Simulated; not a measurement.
# CHAl (singlet): from Hartree-Fock to the top rungs at angle Al1–C2–H3 = 102.8°, cc-pVTZ

How much of the correlation energy of CHAl (singlet) does each wave-function method recover here?

The runs use an electronic-structure code, Gaussian basis; cc-pVTZ, core rule «outside noble gas», up to 6 orbitals frozen.

Plan: UHF; CCSD(T) on RHF; CCSD(T) on UHF; BCCD(T) on RHF; CISD; CCSDT(Q) on RHF; CASSCF and NEVPT2, 8 electrons in 9 orbitals.

14 further runs of the same task are left out: 2 for a mislabelled method, 8 that didn't finish, 4 set aside as unsound or not needed.

### Step 1. The geometry

The geometry derives from a PBE0/def2-TZVP stationary point (not a proven minimum). One angle is set to the value named; bond lengths are kept.

3 atoms, charge 0, spin multiplicity 1.

Atoms are counted from 1 here; the program's logs count them from 0.

Bond lengths: Al1–C2 1.850 Å, C2–H3 1.096 Å. Angles: Al1–C2–H3 102.8°.

As a file:

```xyz
3
charge 0, multiplicity 1
Al    0.0000    0.1909    0.5783
C     0.0000   -0.4664   -1.1515
H     0.0000    0.4462   -1.7581
```

In the tables R marks a restricted determinant and U an unrestricted one; 'valence' is the active space of 8 electrons in 9 orbitals; energies count from the table's Hartree-Fock row.

### Step 2. UHF

The input, in.yaml:

```yaml
crystal:
  periodic: [false, false, false]
  atoms:
    - {symbol: Al, position_ang: [0.000000, 0.190946, 0.578271]}
    - {symbol: C, position_ang: [0.000000, -0.466402, -1.151524]}
    - {symbol: H, position_ang: [0.000000, 0.446249, -1.758061]}
basis:
  gaussian: {orbitals: cc-pVTZ}
magnetization: {spin_polarized: true, initial_magnetization: 0}
hamiltonian: {xc: hf}
output: {orbitals: {seedname: orbitals}}
```

Started as:

```bash
$ dft run in.yaml --threads 1 --pin off --events-out ev --progress --plain --max-ram 2393MiB
```

The program printed:

```text
Functional definition: HF
  name "HF"
  cite "Fock, Z. Phys. 61, 126 (1930) doi:10.1007/BF01340294"
  parent pbe
  exchange = exact_x
  correlation = 0
619 factors; their error is unknown
mean field evaluation 1: about -7619.2814 eV, gradient 2.4e1 eV
mean field evaluation 2: about -7618.5985 eV, gradient 2.7e1 eV
mean field evaluation 4: about -7623.9293 eV, gradient 1.4e0 eV
mean field evaluation 8: about -7624.0440 eV, gradient 1.0e-1 eV
mean field evaluation 16: about -7624.4039 eV, gradient 1.7e0 eV
mean field evaluation 32: about -7625.9704 eV, gradient 9.2e-6 eV
mean field evaluation 64: about -7624.1422 eV, gradient 1.2e-4 eV
mean field evaluation 96: about -7625.9572 eV, gradient 2.7e-1 eV
mean field evaluation 128: about -7625.9667 eV, gradient 6.0e-2 eV
mean field evaluation 160: about -7625.7972 eV, gradient 9.3e-1 eV
mean field evaluation 192: about -7624.9255 eV, gradient 3.7e0 eV
mean field evaluation 224: about -7622.4623 eV, gradient 2.1e0 eV
mean field evaluation 256: about -7623.2349 eV, gradient 3.8e0 eV
mean field evaluation 288: about -7624.1422 eV, gradient 7.8e-4 eV
mean field -7625.97035114 eV, -280.2492413362 hartree, gradient 9.2e-6 eV, S^2 1.242744; 11 other end points of the search recorded, 0 dependent functions left out
reference -7625.97035114 eV, -280.2492413362 hartree; 10, 10 occupied and 68, 68 virtual orbitals, 619 factors
Total energy: -7625.97035114 eV, -280.2492413362 hartree
```

Run time: 4.2 s. Hardware: 1 thread of Arm Neoverse V1, shared host.

From the report: ⟨S²⟩ of the determinant 1.243 (pure singlet: 0.00). The determinant is far from a pure spin state, so its energy mixes those of several spin states (harmless only where they are near-degenerate, as at dissociation).

The unrestricted solution breaks the spin symmetry, so the restricted determinant is unstable here.

### Step 3. CCSD(T) on RHF

in.yaml: that of step 2 with these lines changed.

```diff
@@ -8,4 +8,3 @@
   gaussian: {orbitals: cc-pVTZ}
-magnetization: {spin_polarized: true, initial_magnetization: 0}
-hamiltonian: {xc: hf}
-output: {orbitals: {seedname: orbitals}}
+magnetization: {spin_polarized: false}
+correlation: {method: ccsd_t, electrons: outside_noble_gas}
```

Same command.

The program printed:

```text
Functional definition: HF
  name "HF"
  cite "Fock, Z. Phys. 61, 126 (1930) doi:10.1007/BF01340294"
  parent pbe
  exchange = exact_x
  correlation = 0
470 factors; integrals over basis functions are off by at most 8.9e-4 eV
mean field evaluation 1: about -7619.3716 eV, gradient 3.3e1 eV
mean field evaluation 2: about -7619.3745 eV, gradient 3.3e1 eV
mean field evaluation 4: about -7623.8515 eV, gradient 3.5e0 eV
mean field evaluation 8: about -7624.1341 eV, gradient 5.2e-1 eV
mean field evaluation 16: about -7624.1924 eV, gradient 1.1e0 eV
mean field evaluation 32: about -7624.4791 eV, gradient 7.0e-5 eV
mean field evaluation 64: about -7624.1424 eV, gradient 3.4e-4 eV
mean field evaluation 96: about -7618.0435 eV, gradient 2.1e1 eV
mean field evaluation 128: about -7624.4748 eV, gradient 9.8e-1 eV
mean field evaluation 160: about -7624.4771 eV, gradient 2.0e-1 eV
mean field evaluation 192: about -7600.8141 eV, gradient 3.7e1 eV
mean field evaluation 224: about -7619.5868 eV, gradient 8.4e0 eV
mean field evaluation 256: about -7624.4782 eV, gradient 3.5e-1 eV
mean field evaluation 288: about -7617.2311 eV, gradient 1.5e-3 eV
mean field evaluation 320: about -7600.0573 eV, gradient 9.0e-3 eV
mean field evaluation 352: about -7624.1387 eV, gradient 7.4e-2 eV
mean field -7624.47905096 eV, -280.1944370651 hartree, gradient 3.4e-6 eV, S^2 0.000000; 11 other end points of the search recorded, 0 dependent functions left out; unrestricted orbitals would lower it
determinant -7624.47905096 eV, -280.1944370651 hartree, with singles and doubles -7630.44740412 eV, -280.4137699985 hartree
determinant -7624.47867731 eV, -280.1944233337 hartree, with singles and doubles -7630.42764781 eV, -280.4130439673 hartree
determinant -7624.14239722 eV, -280.1820652686 hartree, with singles and doubles -7630.84990916 eV, -280.4285617856 hartree
determinant -7624.47905096 eV, -280.1944370651 hartree, with singles and doubles -7630.32768159 eV, -280.4093702766 hartree
determinant -7624.47867731 eV, -280.1944233337 hartree, with singles and doubles -7630.32203528 eV, -280.4091627787 hartree
determinant -7624.14239722 eV, -280.1820652686 hartree, with singles and doubles -7630.76694484 eV, -280.4255129032 hartree
mean field evaluation 384: about -7624.1424 eV, gradient 3.7e-6 eV
mean field evaluation 416: about -7624.1892 eV, gradient 6.1e0 eV
mean field evaluation 448: about -7624.0236 eV, gradient 1.4e0 eV
mean field evaluation 480: about -7625.9690 eV, gradient 1.4e-1 eV
mean field evaluation 512: about -7625.8875 eV, gradient 2.4e-2 eV
unrestricted determinant -7625.97053033 eV, -280.2492479212 hartree, S^2 1.2427
6 core orbitals not correlated: weight in the atoms' cores, before any rotation towards them, 1.000 or more for the frozen orbitals, at most 0.000 for the correlated occupied ones
reference -7624.14239722 eV, -280.1820652686 hartree; 4, 4 occupied and 68, 68 virtual orbitals, 470 factors
second order -5.66611588 eV of doubles, -0.00000000 eV of singles
cycle   1  -6.62455026 eV  change   -2.6e-6 eV  update   2.6e-6
perturbative correction -0.51385995 eV, -0.0188840047 hartree
Total energy: -7631.28080743 eV, -280.4443970050 hartree
```

Wall time 11 s (1 thread of Arm Neoverse V1, shared host).

From the report: correlation -7.1384 eV; T1 0.084; largest double amplitude 0.16.

### Step 4. CCSD(T) on UHF

in.yaml: that of step 3 with these lines changed.

```diff
@@ -8,3 +8,3 @@
   gaussian: {orbitals: cc-pVTZ}
-magnetization: {spin_polarized: false}
+magnetization: {spin_polarized: true, initial_magnetization: 0}
 correlation: {method: ccsd_t, electrons: outside_noble_gas}
```

Same command.

The program printed:

```text
Functional definition: HF
  name "HF"
  cite "Fock, Z. Phys. 61, 126 (1930) doi:10.1007/BF01340294"
  parent pbe
  exchange = exact_x
  correlation = 0
470 factors; integrals over basis functions are off by at most 8.9e-4 eV
mean field evaluation 1: about -7619.3716 eV, gradient 2.4e1 eV
mean field evaluation 2: about -7619.3745 eV, gradient 2.4e1 eV
mean field evaluation 4: about -7623.8515 eV, gradient 2.5e0 eV
mean field evaluation 8: about -7624.1349 eV, gradient 3.4e-1 eV
mean field evaluation 16: about -7624.2658 eV, gradient 9.4e-1 eV
mean field evaluation 32: about -7624.5373 eV, gradient 1.7e0 eV
mean field evaluation 64: about -7623.8478 eV, gradient 2.5e0 eV
mean field evaluation 96: about -7624.4787 eV, gradient 2.2e-3 eV
mean field evaluation 128: about -7624.4778 eV, gradient 3.6e-2 eV
mean field evaluation 160: about -7620.2463 eV, gradient 1.5e1 eV
mean field evaluation 192: about -7625.9702 eV, gradient 1.4e-1 eV
mean field evaluation 224: about -7622.5816 eV, gradient 7.3e0 eV
mean field evaluation 256: about -7625.9561 eV, gradient 3.5e-1 eV
mean field evaluation 288: about -7624.5779 eV, gradient 1.3e0 eV
mean field evaluation 320: about -7624.4790 eV, gradient 1.1e-2 eV
mean field evaluation 352: about -7625.2271 eV, gradient 5.7e-4 eV
mean field evaluation 384: about -7625.1967 eV, gradient 2.0e-1 eV
mean field evaluation 416: about -7618.9390 eV, gradient 2.1e1 eV
mean field evaluation 448: about -7624.4787 eV, gradient 3.0e-4 eV
mean field evaluation 480: about -7622.8013 eV, gradient 3.3e0 eV
mean field evaluation 512: about -7621.7584 eV, gradient 8.5e-3 eV
mean field evaluation 544: about -7624.4948 eV, gradient 2.6e0 eV
mean field evaluation 576: about -7624.6539 eV, gradient 9.8e-1 eV
mean field evaluation 608: about -7624.6229 eV, gradient 1.2e0 eV
mean field evaluation 640: about -7625.2271 eV, gradient 7.3e-4 eV
mean field evaluation 672: about -7620.7963 eV, gradient 5.2e-1 eV
mean field evaluation 704: about -7619.6245 eV, gradient 1.3e-1 eV
mean field evaluation 736: about -7619.6373 eV, gradient 1.3e0 eV
mean field evaluation 768: about -7620.9452 eV, gradient 5.6e0 eV
mean field evaluation 800: about -7625.8876 eV, gradient 3.6e-3 eV
mean field evaluation 832: about -7621.8856 eV, gradient 3.3e-2 eV
mean field evaluation 864: about -7622.4319 eV, gradient 4.8e0 eV
mean field evaluation 896: about -7625.2269 eV, gradient 6.6e-2 eV
mean field evaluation 928: about -7624.6964 eV, gradient 1.4e0 eV
mean field evaluation 960: about -7624.6862 eV, gradient 1.8e0 eV
mean field evaluation 992: about -7624.4895 eV, gradient 7.5e-1 eV
mean field evaluation 1024: about -7624.4287 eV, gradient 1.0e0 eV
mean field evaluation 1056: about -7624.4787 eV, gradient 8.5e-4 eV
mean field evaluation 1088: about -7620.4552 eV, gradient 9.5e0 eV
mean field evaluation 1120: about -7624.4064 eV, gradient 8.4e-1 eV
mean field evaluation 1152: about -7624.8577 eV, gradient 2.7e-4 eV
mean field -7625.97053033 eV, -280.2492479213 hartree, gradient 1.5e-6 eV, S^2 1.242744; 22 other end points of the search recorded, 0 dependent functions left out
determinant -7625.97053033 eV, -280.2492479213 hartree, with singles and doubles -7631.36601649 eV, -280.4475283804 hartree
determinant -7625.88760165 eV, -280.2462003483 hartree, with singles and doubles -7631.38458783 eV, -280.4482108645 hartree
determinant -7625.22711600 eV, -280.2219279483 hartree, with singles and doubles -7630.50631111 eV, -280.4159347904 hartree
determinant -7624.85769900 eV, -280.2083521242 hartree, with singles and doubles -7630.97386549 eV, -280.4331170969 hartree
determinant -7624.79974221 eV, -280.2062222515 hartree, with singles and doubles -7631.01177147 eV, -280.4345101160 hartree
determinant -7624.59570461 eV, -280.1987240080 hartree, with singles and doubles -7630.63974314 eV, -280.4208383270 hartree
determinant -7625.97053033 eV, -280.2492479213 hartree, with singles and doubles -7631.31458649 eV, -280.4456383628 hartree
determinant -7625.88760165 eV, -280.2462003483 hartree, with singles and doubles -7631.31981421 eV, -280.4458304779 hartree
determinant -7624.85769900 eV, -280.2083521242 hartree, with singles and doubles -7631.15923019 eV, -280.4399291241 hartree
determinant -7624.79974221 eV, -280.2062222515 hartree, with singles and doubles -7631.12886437 eV, -280.4388132006 hartree
6 core orbitals not correlated: weight in the atoms' cores, before any rotation towards them, 1.000 or more for the frozen orbitals, at most 0.000 for the correlated occupied ones
reference -7625.88760165 eV, -280.2462003483 hartree; 4, 4 occupied and 68, 68 virtual orbitals, 470 factors
second order -4.42077381 eV of doubles, -0.00000000 eV of singles
cycle   1  -5.43221239 eV  change    1.7e-7 eV  update   2.0e-6
perturbative correction -0.28752218 eV, -0.0105662450 hartree
WARN: the results are in doubt because among natural orbitals full CI differs from the method by +0.798 eV
Total energy: -7631.60733621 eV, -280.4563967166 hartree
In doubt: among natural orbitals full CI differs from the method by +0.798 eV
```

It took 38 s on 1 thread of Arm Neoverse V1, shared host; peak memory 0.29 GiB.

From the report: ⟨S²⟩ of the determinant 1.176 (pure singlet: 0.00); correlation -5.7197 eV; T1 0.052; largest double amplitude 0.07. The determinant is far from a pure spin state, so its energy mixes those of several spin states (harmless only where they are near-degenerate, as at dissociation). Mind the lines of doubt at the end of the log.

### Step 5. BCCD(T) on RHF

in.yaml: that of step 4 with these lines changed.

```diff
@@ -8,3 +8,3 @@
   gaussian: {orbitals: cc-pVTZ}
-magnetization: {spin_polarized: true, initial_magnetization: 0}
-correlation: {method: ccsd_t, electrons: outside_noble_gas}
+magnetization: {spin_polarized: false}
+correlation: {method: bccd_t, electrons: outside_noble_gas}
```

Launched as before.

The program printed:

```text
Functional definition: HF
  name "HF"
  cite "Fock, Z. Phys. 61, 126 (1930) doi:10.1007/BF01340294"
  parent pbe
  exchange = exact_x
  correlation = 0
470 factors; integrals over basis functions are off by at most 8.9e-4 eV
mean field evaluation 1: about -7619.3716 eV, gradient 3.3e1 eV
mean field evaluation 2: about -7619.3745 eV, gradient 3.3e1 eV
mean field evaluation 4: about -7623.8515 eV, gradient 3.5e0 eV
mean field evaluation 8: about -7624.1341 eV, gradient 5.2e-1 eV
mean field evaluation 16: about -7624.1924 eV, gradient 1.1e0 eV
mean field evaluation 32: about -7624.4791 eV, gradient 7.0e-5 eV
mean field evaluation 64: about -7624.1424 eV, gradient 3.4e-4 eV
mean field evaluation 96: about -7618.0435 eV, gradient 2.1e1 eV
mean field evaluation 128: about -7624.4748 eV, gradient 9.8e-1 eV
mean field evaluation 160: about -7624.4771 eV, gradient 2.0e-1 eV
mean field evaluation 192: about -7600.8141 eV, gradient 3.7e1 eV
mean field evaluation 224: about -7619.5868 eV, gradient 8.4e0 eV
mean field evaluation 256: about -7624.4782 eV, gradient 3.5e-1 eV
mean field evaluation 288: about -7617.2311 eV, gradient 1.5e-3 eV
mean field evaluation 320: about -7600.0573 eV, gradient 9.0e-3 eV
mean field evaluation 352: about -7624.1387 eV, gradient 7.4e-2 eV
mean field -7624.47905096 eV, -280.1944370651 hartree, gradient 3.4e-6 eV, S^2 0.000000; 11 other end points of the search recorded, 0 dependent functions left out; unrestricted orbitals would lower it
determinant -7624.47905096 eV, -280.1944370651 hartree, with singles and doubles -7630.44740412 eV, -280.4137699985 hartree
determinant -7624.47867731 eV, -280.1944233337 hartree, with singles and doubles -7630.42764781 eV, -280.4130439673 hartree
determinant -7624.14239722 eV, -280.1820652686 hartree, with singles and doubles -7630.84990916 eV, -280.4285617856 hartree
determinant -7624.47905096 eV, -280.1944370651 hartree, with singles and doubles -7630.32768159 eV, -280.4093702766 hartree
determinant -7624.47867731 eV, -280.1944233337 hartree, with singles and doubles -7630.32203528 eV, -280.4091627787 hartree
determinant -7624.14239722 eV, -280.1820652686 hartree, with singles and doubles -7630.76694484 eV, -280.4255129032 hartree
mean field evaluation 384: about -7624.1424 eV, gradient 3.7e-6 eV
mean field evaluation 416: about -7624.1892 eV, gradient 6.1e0 eV
mean field evaluation 448: about -7624.0236 eV, gradient 1.4e0 eV
mean field evaluation 480: about -7625.9690 eV, gradient 1.4e-1 eV
mean field evaluation 512: about -7625.8875 eV, gradient 2.4e-2 eV
unrestricted determinant -7625.97053033 eV, -280.2492479212 hartree, S^2 1.2427
6 core orbitals not correlated: weight in the atoms' cores, before any rotation towards them, 1.000 or more for the frozen orbitals, at most 0.000 for the correlated occupied ones
reference -7624.14239722 eV, -280.1820652686 hartree; 4, 4 occupied and 68, 68 virtual orbitals, 470 factors
second order -5.66611588 eV of doubles, -0.00000000 eV of singles
cycle   1  -6.47804317 eV  change    1.5e-1 eV  update   6.8e-2
cycle   2  -6.54604908 eV  change   -6.8e-2 eV  update   2.3e-2
cycle   3  -6.54721361 eV  change   -1.2e-3 eV  update   8.9e-3
cycle   4  -6.53426216 eV  change    1.3e-2 eV  update   5.5e-3
cycle   5  -6.52978880 eV  change    4.5e-3 eV  update   3.7e-3
cycle   6  -6.52817768 eV  change    1.6e-3 eV  update   2.3e-3
cycle   7  -6.52615805 eV  change    2.0e-3 eV  update   1.0e-3
cycle   8  -6.52534598 eV  change    8.1e-4 eV  update   4.6e-4
cycle   9  -6.52504963 eV  change    3.0e-4 eV  update   2.2e-4
cycle  10  -6.52489228 eV  change    1.6e-4 eV  update   1.2e-4
cycle  11  -6.52489264 eV  change   -3.6e-7 eV  update   5.9e-5
cycle  12  -6.52485932 eV  change    3.3e-5 eV  update   2.4e-5
cycle  13  -6.52486335 eV  change   -4.0e-6 eV  update   8.7e-6
cycle  14  -6.52486389 eV  change   -5.3e-7 eV  update   4.3e-6
perturbative correction -0.59475361 eV, -0.0218567920 hartree
WARN: the results are in doubt because among natural orbitals full CI differs from the method by -0.084 eV
Total energy: -7631.26201472 eV, -280.4437063857 hartree
In doubt: among natural orbitals full CI differs from the method by -0.084 eV
```

Run time: 12 s. Hardware: 1 thread of Arm Neoverse V1, shared host.

From the report: correlation -7.1196 eV; largest double amplitude 0.17. Mind the lines of doubt at the end of the log.

### Step 6. CISD

in.yaml: that of step 5 with these lines changed.

```diff
@@ -8,3 +8,2 @@
   gaussian: {orbitals: cc-pVTZ}
-magnetization: {spin_polarized: false}
-correlation: {method: bccd_t, electrons: outside_noble_gas}
+correlation: {active_space: {ras: {orbitals: [4, 0, 68], electrons: 8, max_holes: 2, max_particles: 2}, fixed_orbitals: true}}
```

Launched as before.

The program printed:

```text
Functional definition: HF
  name "HF"
  cite "Fock, Z. Phys. 61, 126 (1930) doi:10.1007/BF01340294"
  parent pbe
  exchange = exact_x
  correlation = 0
470 factors; integrals over basis functions are off by at most 8.9e-4 eV
mean field evaluation 1: about -7619.3716 eV, gradient 3.3e1 eV
mean field evaluation 2: about -7619.3745 eV, gradient 3.3e1 eV
mean field evaluation 4: about -7623.8515 eV, gradient 3.5e0 eV
mean field evaluation 8: about -7624.1341 eV, gradient 5.2e-1 eV
mean field evaluation 16: about -7624.1924 eV, gradient 1.1e0 eV
mean field evaluation 32: about -7624.4791 eV, gradient 7.0e-5 eV
mean field evaluation 64: about -7619.0084 eV, gradient 1.2e1 eV
mean field evaluation 96: about -7620.4204 eV, gradient 1.6e1 eV
mean field evaluation 128: about -7624.4783 eV, gradient 7.6e-2 eV
mean field evaluation 160: about -7624.4776 eV, gradient 1.7e-1 eV
mean field -7624.47905096 eV, -280.1944370651 hartree, gradient 3.4e-6 eV, S^2 0.000000; 10 other end points of the search recorded, 0 dependent functions left out
reference -7624.47905096 eV, -280.1944370651 hartree; 10, 10 occupied and 68, 68 virtual orbitals, 470 factors
state -7629.85656415 eV, -280.3920570298 hartree
Total energy: -7629.85656415 eV, -280.3920570298 hartree
```

Wall time 7 s (1 thread of Arm Neoverse V1, shared host); peak memory 0.3 GiB.

From the report: 101,865 determinants.

(Part 1 of 2 ends here.)
